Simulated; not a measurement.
# Si₂− (doublet): PBE, r2SCAN, PBE0, B3LYP, wB97M-V, B2PLYP, RPA-PBE over vertical spin and charge gaps, aug-cc-pVTZ, part 2 of 3

Gaussian basis; aug-cc-pVTZ, all electrons in the functionals, frozen cores in the correlation of double hybrids and RPA. Earlier steps stand in the parts before.

**14. B3LYP, charge -1, doublet**

in.yaml

```yaml
crystal:
  periodic: [false, false, false]
  atoms:
    - {symbol: Si, position_ang: [0.000000, 0.000000, 0.000000]}
    - {symbol: Si, position_ang: [0.000000, 0.000000, 2.171800]}
basis:
  gaussian: {orbitals: aug-cc-pVTZ}
total_charge: -1
magnetization: {spin_polarized: true, initial_magnetization: 1}
hamiltonian: {xc: {name: B3LYP}}
```

On the command line:

```
$ dft run in.yaml --threads 2 --pin off --events-out ev --progress --plain --max-ram 24576MiB --backend cuda --devices 0, --max-vram 18GiB
```

Log (excerpt; [...] marks lines left out):

```text
Functional definition: B3LYP
  name "B3LYP"
  cite "Stephens, Devlin, Chabalowski & Frisch, J. Phys. Chem. 98, 11623 (1994) doi:10.1021/j100096a001"
  cite "Becke, Phys. Rev. A 38, 3098 (1988) doi:10.1103/PhysRevA.38.3098"
  cite "Lee, Yang & Parr, Phys. Rev. B 37, 785 (1988) doi:10.1103/PhysRevB.37.785"
  cite "Vosko, Wilk & Nusair, Can. J. Phys. 58, 1200 (1980) doi:10.1139/p80-159"
[...]
692 factors; their error is unknown
[...]
mean field -15755.03149916 eV, -578.9867284504 hartree, gradient 1.1e-6 eV, S^2 0.753444; 8 other end points of the search recorded, 0 dependent functions left out
reference -15755.03166436 eV, -578.9867345212 hartree; 15, 14 occupied and 85, 86 virtual orbitals, 692 factors
Total energy: -15755.03166436 eV, -578.9867345212 hartree
```

It took 6.5 s on 1 × H100 (card shared with other runs) with 2 threads of AMD EPYC 7R13, shared host; peak host memory 0.77 GiB.

From the report: ⟨S²⟩ of the determinant 0.753 (pure doublet: 0.75).

**15. B3LYP, charge -1, quartet**

in.yaml, as its differences from that of step 14:

```diff
@@ -8,3 +8,3 @@
 total_charge: -1
-magnetization: {spin_polarized: true, initial_magnetization: 1}
+magnetization: {spin_polarized: true, initial_magnetization: 3}
 hamiltonian: {xc: {name: B3LYP}}
```

The command is unchanged.

Log (excerpt; [...] marks lines left out):

```text
Functional definition: B3LYP
  name "B3LYP"
  cite "Stephens, Devlin, Chabalowski & Frisch, J. Phys. Chem. 98, 11623 (1994) doi:10.1021/j100096a001"
  cite "Becke, Phys. Rev. A 38, 3098 (1988) doi:10.1103/PhysRevA.38.3098"
  cite "Lee, Yang & Parr, Phys. Rev. B 37, 785 (1988) doi:10.1103/PhysRevB.37.785"
  cite "Vosko, Wilk & Nusair, Can. J. Phys. 58, 1200 (1980) doi:10.1139/p80-159"
[...]
692 factors; their error is unknown
[...]
mean field -15753.33275062 eV, -578.9243005927 hartree, gradient 2.1e-6 eV, S^2 3.757914; 19 other end points of the search recorded, 0 dependent functions left out
reference -15753.33291518 eV, -578.9243066402 hartree; 16, 13 occupied and 84, 87 virtual orbitals, 692 factors
Total energy: -15753.33291518 eV, -578.9243066402 hartree
```

Wall time 10 s (1 × H100 (card shared with other runs) with 2 threads of AMD EPYC 7R13, shared host); peak host memory 0.77 GiB.

From the report: ⟨S²⟩ of the determinant 3.758 (pure quartet: 3.75).

From charge -1, doublet: +39.2 kcal/mol.

**16. B3LYP, charge 0, singlet**

in.yaml, as its differences from that of step 15:

```diff
@@ -7,4 +7,3 @@
   gaussian: {orbitals: aug-cc-pVTZ}
-total_charge: -1
-magnetization: {spin_polarized: true, initial_magnetization: 3}
+magnetization: {spin_polarized: true, initial_magnetization: 0}
 hamiltonian: {xc: {name: B3LYP}}
```

On the command line:

```
$ dft run in.yaml --threads 1 --pin off --events-out ev --progress --plain --max-ram 4096MiB --backend cpu
```

Log (excerpt; [...] marks lines left out):

```text
Functional definition: B3LYP
  name "B3LYP"
  cite "Stephens, Devlin, Chabalowski & Frisch, J. Phys. Chem. 98, 11623 (1994) doi:10.1021/j100096a001"
  cite "Becke, Phys. Rev. A 38, 3098 (1988) doi:10.1103/PhysRevA.38.3098"
  cite "Lee, Yang & Parr, Phys. Rev. B 37, 785 (1988) doi:10.1103/PhysRevB.37.785"
  cite "Vosko, Wilk & Nusair, Can. J. Phys. 58, 1200 (1980) doi:10.1139/p80-159"
[...]
692 factors; their error is unknown
[...]
mean field -15752.77178438 eV, -578.9036854639 hartree, gradient 7.4e-6 eV, S^2 1.011011; 19 other end points of the search recorded, 0 dependent functions left out
reference -15752.77198791 eV, -578.9036929432 hartree; 14, 14 occupied and 86, 86 virtual orbitals, 692 factors
Total energy: -15752.77198791 eV, -578.9036929432 hartree
```

Wall time 39 s (1 thread of AMD EPYC 7R13, shared host).

From the report: ⟨S²⟩ of the determinant 1.011 (pure singlet: 0.00). The determinant is far from a pure spin state, so its energy mixes those of several spin states (harmless only where they are near-degenerate, as at dissociation).

From charge -1, doublet: +52.1 kcal/mol.

**17. B3LYP, charge 0, triplet**

in.yaml, as its differences from that of step 16:

```diff
@@ -7,3 +7,3 @@
   gaussian: {orbitals: aug-cc-pVTZ}
-magnetization: {spin_polarized: true, initial_magnetization: 0}
+magnetization: {spin_polarized: true, initial_magnetization: 2}
 hamiltonian: {xc: {name: B3LYP}}
```

On the command line:

```
$ dft run in.yaml --threads 2 --pin off --events-out ev --progress --plain --max-ram 24576MiB --backend cuda --devices 0, --max-vram 18GiB
```

Log (excerpt; [...] marks lines left out):

```text
Functional definition: B3LYP
  name "B3LYP"
  cite "Stephens, Devlin, Chabalowski & Frisch, J. Phys. Chem. 98, 11623 (1994) doi:10.1021/j100096a001"
  cite "Becke, Phys. Rev. A 38, 3098 (1988) doi:10.1103/PhysRevA.38.3098"
  cite "Lee, Yang & Parr, Phys. Rev. B 37, 785 (1988) doi:10.1103/PhysRevB.37.785"
  cite "Vosko, Wilk & Nusair, Can. J. Phys. 58, 1200 (1980) doi:10.1139/p80-159"
[...]
692 factors; their error is unknown
[...]
mean field -15752.91896749 eV, -578.9090943432 hartree, gradient 2.5e-6 eV, S^2 2.004816; 4 other end points of the search recorded, 0 dependent functions left out
reference -15752.91917004 eV, -578.9091017869 hartree; 15, 13 occupied and 85, 87 virtual orbitals, 692 factors
Total energy: -15752.91917004 eV, -578.9091017869 hartree
```

It took 14 s on 1 × H100 (card shared with other runs) with 2 threads of AMD EPYC 7R13, shared host; peak host memory 0.76 GiB.

From the report: ⟨S²⟩ of the determinant 2.005 (pure triplet: 2.00).

From charge -1, doublet: +48.7 kcal/mol.

**18. wB97M-V, charge -1, doublet**

in.yaml

```yaml
crystal:
  periodic: [false, false, false]
  atoms:
    - {symbol: Si, position_ang: [0.000000, 0.000000, 0.000000]}
    - {symbol: Si, position_ang: [0.000000, 0.000000, 2.171800]}
basis:
  gaussian: {orbitals: aug-cc-pVTZ}
total_charge: -1
magnetization: {spin_polarized: true, initial_magnetization: 1}
hamiltonian: {xc: {name: wB97M-V}}
output: {forces: true, orbitals: {seedname: orbitals}}
```

The command is unchanged.

Log:

```text
Functional definition: wB97M-V
  name "wB97M-V"
  cite "Mardirossian & Head-Gordon, J. Chem. Phys. 144, 214110 (2016) doi:10.1063/1.4952647"
  cite "Becke, J. Chem. Phys. 107, 8554 (1997) doi:10.1063/1.475007"
  cite "Vydrov & Van Voorhis, J. Chem. Phys. 133, 244103 (2010) doi:10.1063/1.3521275"
  # Of w^i u^j: cxij and so on, Table III.
  parameter omega = 0.3/bohr
  parameter cx = 0.15
  parameter cx01 = 1.007
  parameter cx10 = 0.259
  parameter css00 = 0.443
  parameter css04 = -1.437
  parameter css10 = -4.535
  parameter css20 = -3.390
  parameter css43 = 4.278
  parameter cos00 = 1.000
  parameter cos10 = 1.358
  parameter cos20 = 2.924
  parameter cos21 = -8.812
  parameter cos60 = -1.390
  parameter cos61 = 9.142
  parameter b = 6.0
  parameter c = 0.01
  gx(w, u) = 1 - cx + cx01*u + cx10*w
  gss(w, u) = css00 + css04*u^4 + css10*w + css20*w^2 + css43*w^4*u^3
  gos(w, u) = cos00 + cos10*w + (cos20 + cos21*u)*w^2 + (cos60 + cos61*u)*w^6
  exchange = spin_sum(e_x_unif_sr(omega)*gx(b97_w, b97_u_x)) + cx*exact_x_sr(omega) + exact_x_lr(omega)
  correlation = spin_sum(e_c_pw_mod_same_spin*gss(b97_w, b97_u_same))
      + integral(e_c_pw_mod_opposite_spin*gos(b97_w_opposite, b97_u_opposite)) + vv10(b, c)
674 factors; their error is unknown
204 factors; integrals over basis functions are off by at most 3.9e-5 eV
mean field evaluation 1: about -15752.2434 eV, gradient 5.6e0 eV
mean field evaluation 2: about -15752.5501 eV, gradient 3.1e0 eV
mean field evaluation 4: about -15752.6115 eV, gradient 2.0e-1 eV
mean field evaluation 8: about -15752.6668 eV, gradient 1.5e-2 eV
mean field evaluation 16: about -15752.6668 eV, gradient 2.5e-5 eV
mean field evaluation 32: about -15752.2434 eV, gradient 5.6e0 eV
mean field -15752.92029942 eV, -578.9091432907 hartree, gradient 4.6e-6 eV, S^2 0.752284; 4 other end points of the search recorded, 0 dependent functions left out
the calculation of the forces begins
reference -15752.92033038 eV, -578.9091444285 hartree; 15, 14 occupied and 85, 86 virtual orbitals, 674 factors
Total energy: -15752.92033038 eV, -578.9091444285 hartree
Atom 0 at     0.000000     0.000000     0.000000 Å, force     0.000000     0.000000     0.140436 eV/Å
Atom 1 at     0.000000     0.000000     2.171800 Å, force     0.000000     0.000000    -0.140436 eV/Å
Dipole moment:    -0.000000    -0.000000     0.000000 e Å
```

It took 17 s on 1 × H100 (card shared with other runs) with 2 threads of AMD EPYC 7R13, shared host; peak host memory 0.83 GiB.

From the report: ⟨S²⟩ of the determinant 0.752 (pure doublet: 0.75).

**19. wB97M-V, charge -1, quartet**

in.yaml, as its differences from that of step 18:

```diff
@@ -8,3 +8,3 @@
 total_charge: -1
-magnetization: {spin_polarized: true, initial_magnetization: 1}
+magnetization: {spin_polarized: true, initial_magnetization: 3}
 hamiltonian: {xc: {name: wB97M-V}}
```

The command is unchanged.

Log:

```text
Functional definition: wB97M-V
  name "wB97M-V"
  cite "Mardirossian & Head-Gordon, J. Chem. Phys. 144, 214110 (2016) doi:10.1063/1.4952647"
  cite "Becke, J. Chem. Phys. 107, 8554 (1997) doi:10.1063/1.475007"
  cite "Vydrov & Van Voorhis, J. Chem. Phys. 133, 244103 (2010) doi:10.1063/1.3521275"
  # Of w^i u^j: cxij and so on, Table III.
  parameter omega = 0.3/bohr
  parameter cx = 0.15
  parameter cx01 = 1.007
  parameter cx10 = 0.259
  parameter css00 = 0.443
  parameter css04 = -1.437
  parameter css10 = -4.535
  parameter css20 = -3.390
  parameter css43 = 4.278
  parameter cos00 = 1.000
  parameter cos10 = 1.358
  parameter cos20 = 2.924
  parameter cos21 = -8.812
  parameter cos60 = -1.390
  parameter cos61 = 9.142
  parameter b = 6.0
  parameter c = 0.01
  gx(w, u) = 1 - cx + cx01*u + cx10*w
  gss(w, u) = css00 + css04*u^4 + css10*w + css20*w^2 + css43*w^4*u^3
  gos(w, u) = cos00 + cos10*w + (cos20 + cos21*u)*w^2 + (cos60 + cos61*u)*w^6
  exchange = spin_sum(e_x_unif_sr(omega)*gx(b97_w, b97_u_x)) + cx*exact_x_sr(omega) + exact_x_lr(omega)
  correlation = spin_sum(e_c_pw_mod_same_spin*gss(b97_w, b97_u_same))
      + integral(e_c_pw_mod_opposite_spin*gos(b97_w_opposite, b97_u_opposite)) + vv10(b, c)
674 factors; their error is unknown
204 factors; integrals over basis functions are off by at most 3.9e-5 eV
mean field evaluation 1: about -15749.8387 eV, gradient 7.9e0 eV
mean field evaluation 2: about -15750.4953 eV, gradient 5.3e0 eV
mean field evaluation 4: about -15750.6940 eV, gradient 2.3e-1 eV
mean field evaluation 8: about -15750.7515 eV, gradient 2.0e-2 eV
mean field evaluation 16: about -15750.7515 eV, gradient 1.3e-4 eV
mean field evaluation 32: about -15750.9891 eV, gradient 3.1e0 eV
mean field evaluation 64: about -15751.0544 eV, gradient 2.3e0 eV
mean field -15751.12917963 eV, -578.8433208526 hartree, gradient 6.2e-6 eV, S^2 3.756564; 8 other end points of the search recorded, 0 dependent functions left out
the calculation of the forces begins
reference -15751.12920946 eV, -578.8433219487 hartree; 16, 13 occupied and 84, 87 virtual orbitals, 674 factors
Total energy: -15751.12920946 eV, -578.8433219487 hartree
Atom 0 at     0.000000     0.000000     0.000000 Å, force    -0.000000    -0.000000    -2.813304 eV/Å
Atom 1 at     0.000000     0.000000     2.171800 Å, force     0.000000     0.000000     2.813304 eV/Å
Dipole moment:     0.074671     0.074706     0.000000 e Å
```

Wall time 15 s (1 × H100 (card shared with other runs) with 2 threads of AMD EPYC 7R13, shared host); peak host memory 0.84 GiB.

From the report: ⟨S²⟩ of the determinant 3.757 (pure quartet: 3.75).

From charge -1, doublet: +41.3 kcal/mol.

**20. wB97M-V, charge 0, singlet**

in.yaml

```yaml
crystal:
  periodic: [false, false, false]
  atoms:
    - {symbol: Si, position_ang: [0.000000, 0.000000, 0.000000]}
    - {symbol: Si, position_ang: [0.000000, 0.000000, 2.171800]}
basis:
  gaussian: {orbitals: aug-cc-pVTZ}
magnetization: {spin_polarized: true, initial_magnetization: 0}
hamiltonian: {xc: {name: wB97M-V}}
output: {orbitals: {seedname: orbitals}}
```

On the command line:

```
$ dft run in.yaml --threads 1 --pin off --events-out ev --progress --plain --max-ram 4096MiB --backend cpu
```

Log (excerpt; [...] marks lines left out):

```text
Functional definition: wB97M-V
  name "wB97M-V"
  cite "Mardirossian & Head-Gordon, J. Chem. Phys. 144, 214110 (2016) doi:10.1063/1.4952647"
  cite "Becke, J. Chem. Phys. 107, 8554 (1997) doi:10.1063/1.475007"
  cite "Vydrov & Van Voorhis, J. Chem. Phys. 133, 244103 (2010) doi:10.1063/1.3521275"
  # Of w^i u^j: cxij and so on, Table III.
[...]
  gx(w, u) = 1 - cx + cx01*u + cx10*w
[...]
      + integral(e_c_pw_mod_opposite_spin*gos(b97_w_opposite, b97_u_opposite)) + vv10(b, c)
674 factors; their error is unknown
204 factors; integrals over basis functions are off by at most 3.9e-5 eV
[...]
mean field -15750.68290558 eV, -578.8269205838 hartree, gradient 3.7e-6 eV, S^2 1.002761; 8 other end points of the search recorded, 0 dependent functions left out
reference -15750.68296313 eV, -578.8269226985 hartree; 14, 14 occupied and 86, 86 virtual orbitals, 674 factors
Total energy: -15750.68296313 eV, -578.8269226985 hartree
```

Run time: 52 s. Hardware: 1 thread of AMD EPYC 7R13, shared host; peak memory 0.36 GiB.

From the report: ⟨S²⟩ of the determinant 1.003 (pure singlet: 0.00). The determinant is far from a pure spin state, so its energy mixes those of several spin states (harmless only where they are near-degenerate, as at dissociation).

From charge -1, doublet: +51.6 kcal/mol.

**21. wB97M-V, charge 0, triplet**

in.yaml

```yaml
crystal:
  periodic: [false, false, false]
  atoms:
    - {symbol: Si, position_ang: [0.000000, 0.000000, 0.000000]}
    - {symbol: Si, position_ang: [0.000000, 0.000000, 2.171800]}
basis:
  gaussian: {orbitals: aug-cc-pVTZ}
magnetization: {spin_polarized: true, initial_magnetization: 2}
hamiltonian: {xc: {name: wB97M-V}}
output: {forces: true, orbitals: {seedname: orbitals}}
```

On the command line:

```
$ dft run in.yaml --threads 2 --pin off --events-out ev --progress --plain --max-ram 24576MiB --backend cuda --devices 0, --max-vram 18GiB
```

Log:

```text
Functional definition: wB97M-V
  name "wB97M-V"
  cite "Mardirossian & Head-Gordon, J. Chem. Phys. 144, 214110 (2016) doi:10.1063/1.4952647"
  cite "Becke, J. Chem. Phys. 107, 8554 (1997) doi:10.1063/1.475007"
  cite "Vydrov & Van Voorhis, J. Chem. Phys. 133, 244103 (2010) doi:10.1063/1.3521275"
  # Of w^i u^j: cxij and so on, Table III.
  parameter omega = 0.3/bohr
  parameter cx = 0.15
  parameter cx01 = 1.007
  parameter cx10 = 0.259
  parameter css00 = 0.443
  parameter css04 = -1.437
  parameter css10 = -4.535
  parameter css20 = -3.390
  parameter css43 = 4.278
  parameter cos00 = 1.000
  parameter cos10 = 1.358
  parameter cos20 = 2.924
  parameter cos21 = -8.812
  parameter cos60 = -1.390
  parameter cos61 = 9.142
  parameter b = 6.0
  parameter c = 0.01
  gx(w, u) = 1 - cx + cx01*u + cx10*w
  gss(w, u) = css00 + css04*u^4 + css10*w + css20*w^2 + css43*w^4*u^3
  gos(w, u) = cos00 + cos10*w + (cos20 + cos21*u)*w^2 + (cos60 + cos61*u)*w^6
  exchange = spin_sum(e_x_unif_sr(omega)*gx(b97_w, b97_u_x)) + cx*exact_x_sr(omega) + exact_x_lr(omega)
  correlation = spin_sum(e_c_pw_mod_same_spin*gss(b97_w, b97_u_same))
      + integral(e_c_pw_mod_opposite_spin*gos(b97_w_opposite, b97_u_opposite)) + vv10(b, c)
674 factors; their error is unknown
204 factors; integrals over basis functions are off by at most 3.9e-5 eV
mean field evaluation 1: about -15750.3659 eV, gradient 5.6e0 eV
mean field evaluation 2: about -15750.6026 eV, gradient 2.2e0 eV
mean field evaluation 4: about -15750.6451 eV, gradient 1.2e-1 eV
mean field evaluation 8: about -15750.6994 eV, gradient 1.1e-2 eV
mean field evaluation 16: about -15750.7252 eV, gradient 3.7e-1 eV
mean field evaluation 32: about -15750.7893 eV, gradient 2.2e0 eV
mean field -15750.96930767 eV, -578.8374456664 hartree, gradient 4.3e-7 eV, S^2 2.003355; 2 other end points of the search recorded, 0 dependent functions left out
the calculation of the forces begins
reference -15750.96936345 eV, -578.8374477163 hartree; 15, 13 occupied and 85, 87 virtual orbitals, 674 factors
Total energy: -15750.96936345 eV, -578.8374477163 hartree
Atom 0 at     0.000000     0.000000     0.000000 Å, force     0.000000     0.000000    -1.189533 eV/Å
Atom 1 at     0.000000     0.000000     2.171800 Å, force    -0.000000    -0.000000     1.189533 eV/Å
Dipole moment:    -0.000000     0.000000     0.000000 e Å
```

Wall time 11 s (1 × H100 (card shared with other runs) with 2 threads of AMD EPYC 7R13, shared host); peak host memory 0.83 GiB.

From the report: ⟨S²⟩ of the determinant 2.003 (pure triplet: 2.00).

From charge -1, doublet: +45.0 kcal/mol.

**22. B2PLYP, charge -1, doublet**

in.yaml

```yaml
crystal:
  periodic: [false, false, false]
  atoms:
    - {symbol: Si, position_ang: [0.000000, 0.000000, 0.000000]}
    - {symbol: Si, position_ang: [0.000000, 0.000000, 2.171800]}
basis:
  gaussian: {orbitals: aug-cc-pVTZ}
total_charge: -1
magnetization: {spin_polarized: true, initial_magnetization: 1}
hamiltonian: {xc: {name: B2PLYP}}
correlation: {electrons: outside_noble_gas}
```

Launched as before.

Log (excerpt; [...] marks lines left out):

```text
Functional definition: B2PLYP
  name "B2PLYP"
  cite "Grimme, J. Chem. Phys. 124, 034108 (2006) doi:10.1063/1.2148954"
  cite "Becke, Phys. Rev. A 38, 3098 (1988) doi:10.1103/PhysRevA.38.3098"
  cite "Lee, Yang & Parr, Phys. Rev. B 37, 785 (1988) doi:10.1103/PhysRevB.37.785"
[...]
578 factors; integrals over basis functions are off by at most 1.1e-3 eV
[...]
mean field -15745.51804428 eV, -578.6371154319 hartree, gradient 1.9e-6 eV, S^2 0.755560; 9 other end points of the search recorded, 0 dependent functions left out
10 core orbitals not correlated: weight in the atoms' cores, before any rotation towards them, 1.000 or more for the frozen orbitals, at most 0.000 for the correlated occupied ones
reference -15745.51814838 eV, -578.6371192574 hartree; 5, 4 occupied and 85, 86 virtual orbitals, 578 factors
second order -7.27980900 eV of doubles, -0.00000000 eV of singles
Total energy: -15747.48369681 eV, -578.7093518299 hartree
```

Run time: 12 s. Hardware: 1 × H100 (card shared with other runs) with 2 threads of AMD EPYC 7R13, shared host; peak host memory 0.74 GiB.

From the report: ⟨S²⟩ of the determinant 0.756 (pure doublet: 0.75).

**23. B2PLYP, charge -1, quartet**

in.yaml, as its differences from that of step 22:

```diff
@@ -8,3 +8,3 @@
 total_charge: -1
-magnetization: {spin_polarized: true, initial_magnetization: 1}
+magnetization: {spin_polarized: true, initial_magnetization: 3}
 hamiltonian: {xc: {name: B2PLYP}}
```

The command is unchanged.

Log (excerpt; [...] marks lines left out):

```text
Functional definition: B2PLYP
  name "B2PLYP"
  cite "Grimme, J. Chem. Phys. 124, 034108 (2006) doi:10.1063/1.2148954"
  cite "Becke, Phys. Rev. A 38, 3098 (1988) doi:10.1103/PhysRevA.38.3098"
  cite "Lee, Yang & Parr, Phys. Rev. B 37, 785 (1988) doi:10.1103/PhysRevB.37.785"
[...]
578 factors; integrals over basis functions are off by at most 1.1e-3 eV
[...]
mean field -15744.04473066 eV, -578.5829721548 hartree, gradient 1.0e-7 eV, S^2 3.777611; 9 other end points of the search recorded, 0 dependent functions left out
10 core orbitals not correlated: weight in the atoms' cores, before any rotation towards them, 1.000 or more for the frozen orbitals, at most 0.000 for the correlated occupied ones
reference -15744.04483456 eV, -578.5829759732 hartree; 6, 3 occupied and 84, 87 virtual orbitals, 578 factors
second order -5.98504399 eV of doubles, -0.00000000 eV of singles
Total energy: -15745.66079644 eV, -578.6423614769 hartree
```

Wall time 15 s (1 × H100 (card shared with other runs) with 2 threads of AMD EPYC 7R13, shared host); peak host memory 0.75 GiB.

From the report: ⟨S²⟩ of the determinant 3.778 (pure quartet: 3.75).

From charge -1, doublet: +42.0 kcal/mol.

**24. B2PLYP, charge 0, singlet**

in.yaml, as its differences from that of step 23:

```diff
@@ -7,4 +7,3 @@
   gaussian: {orbitals: aug-cc-pVTZ}
-total_charge: -1
-magnetization: {spin_polarized: true, initial_magnetization: 3}
+magnetization: {spin_polarized: true, initial_magnetization: 0}
 hamiltonian: {xc: {name: B2PLYP}}
```

On the command line:

```
$ dft run in.yaml --threads 1 --pin off --events-out ev --progress --plain --max-ram 4096MiB --backend cpu
```

Log (excerpt; [...] marks lines left out):

```text
Functional definition: B2PLYP
  name "B2PLYP"
  cite "Grimme, J. Chem. Phys. 124, 034108 (2006) doi:10.1063/1.2148954"
  cite "Becke, Phys. Rev. A 38, 3098 (1988) doi:10.1103/PhysRevA.38.3098"
  cite "Lee, Yang & Parr, Phys. Rev. B 37, 785 (1988) doi:10.1103/PhysRevB.37.785"
[...]
578 factors; integrals over basis functions are off by at most 1.1e-3 eV
[...]
mean field -15743.67880209 eV, -578.5695245280 hartree, gradient 9.9e-7 eV, S^2 1.012282; 13 other end points of the search recorded, 0 dependent functions left out
10 core orbitals not correlated: weight in the atoms' cores, before any rotation towards them, 1.000 or more for the frozen orbitals, at most 0.000 for the correlated occupied ones
reference -15743.67892902 eV, -578.5695291927 hartree; 4, 4 occupied and 86, 86 virtual orbitals, 578 factors
second order -5.62418835 eV of doubles, -0.00000000 eV of singles
Total energy: -15745.19745987 eV, -578.6253341722 hartree
```

It took 27 s on 1 thread of AMD EPYC 7R13, shared host.

From the report: ⟨S²⟩ of the determinant 1.012 (pure singlet: 0.00). The determinant is far from a pure spin state, so its energy mixes those of several spin states (harmless only where they are near-degenerate, as at dissociation).

From charge -1, doublet: +52.7 kcal/mol.

[end of part 2 of 3]
